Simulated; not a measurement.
**Data sheet: Pd (DFT)**

Pd:
```cif
data_Pd
_chemical_formula_sum 'Pd1'
_space_group_name_H-M_alt 'P 1'
_space_group_IT_number 1
_cell_length_a 2.76818
_cell_length_b 2.76818
_cell_length_c 2.76818
_cell_angle_alpha 60.000
_cell_angle_beta 60.000
_cell_angle_gamma 60.000
loop_
_space_group_symop_operation_xyz
  'x, y, z'
loop_
_atom_site_label
_atom_site_type_symbol
_atom_site_fract_x
_atom_site_fract_y
_atom_site_fract_z
_atom_site_occupancy
Pd1 Pd 0.00000 0.00000 0.00000 1
```
The run is spin-polarised; directions of the spins, atom by atom: ↑.

Space group Fm-3m (No. 225), fcc (Cu type); conventional cell a = b = c = 3.915 Å, α = β = γ = 90.00°.

Method: the unnamed program at the r²SCAN level (PAW). The cell and atoms are relaxed at this level. Other levels are named where they apply.

**Cell and energy**

```json
{
 "volume_per_atom": "15.00 Å³",
 "density": "11.78 g/cm³"
}
```

**Electronic structure**

```json
{
 "electronic_character": "metallic (no gap)",
 "Density of states at the Fermi level": "1.4 states/eV per atom (mean over ±0.08 eV)"
}
```

**Magnetism**

```json
{
  "magnetic_order": "ferromagnetic",
  "net_moment": "0.40 μB per atom"
}
```

**Mechanics**

```json
{
  "Bulk modulus (Birch–Murnaghan fit)": "182 GPa",
  "Pressure derivative B′": "5.5",
  "Elastic constants (relaxed ions, GPa)": "C11 = 224, C12 = 160, C44 = 79.6",
  "mechanical_stability": "stable (all eigenvalues of C positive)",
  "hill_bulk_and_shear_moduli": "182 and 55.1 GPa",
  "Young's modulus": "150 GPa",
  "Poisson's ratio": "0.36",
  "debye_temperature_from_the_elastic_constants": "294 K"
}
```

Measured values beside these (the calculation is for a static lattice, so differences also hold thermal and zero-point effects unless the basis says static lattice):

| quantity | measured | r²SCAN | basis and source |
|---|---|---|---|
| a (Å) | 3.876 | 3.915 | static lattice; 0 K; static lattice: zero-point anharmonic expansion removed; as given in Daniel Mejia-Rodriguez, S. B. Trickey, Physical review. B. (2018), arXiv:1807.09216 |
| B₀ (GPa) | 195 | 182 | static lattice; 0 K; zero-point energy and finite temperature contributions removed; as given in Vázquez-Parga, Fernández-Martínez, Viñes, J. Chem. Theory Comput. (2023), doi:10.1021/acs.jctc.3c00612 |
| C11 (GPa) | 234 | 224 | 0 K or low temperature; 0 K; extrapolated to 0 K; zero-point effects included; as given in Cristiano Malica, Andrea Dal Corso, Journal of Physics Condensed Matter (2021), arXiv:2109.00459 |
| C12 (GPa) | 176 | 160 | 0 K or low temperature; 0 K; extrapolated to 0 K; zero-point effects included; as given in Cristiano Malica, Andrea Dal Corso, Journal of Physics Condensed Matter (2021), arXiv:2109.00459 |
| C44 (GPa) | 71.2 | 79.6 | 0 K or low temperature; 0 K; extrapolated to 0 K; zero-point effects included; as given in Cristiano Malica, Andrea Dal Corso, Journal of Physics Condensed Matter (2021), arXiv:2109.00459 |

Symmetry was held in the r²SCAN relaxation. Magnetic state: ferromagnetic, the only order run, not a proven ground state. The cell computed holds one magnetic atom, so no antiferromagnetic order was within reach. Other orbital occupations within this spin state were not tried. As this level gives no gap, shear constants depend on the k-mesh and smearing (Fermi–Dirac, 0.1 eV here). Spin–orbit coupling is left out wherever it is not named.

Potentials: the earlier of the program's two PAW sets. The files were generated under PBE; for other functionals the program regenerates the frozen cores, and for LDA and PBEsol the local potential too.
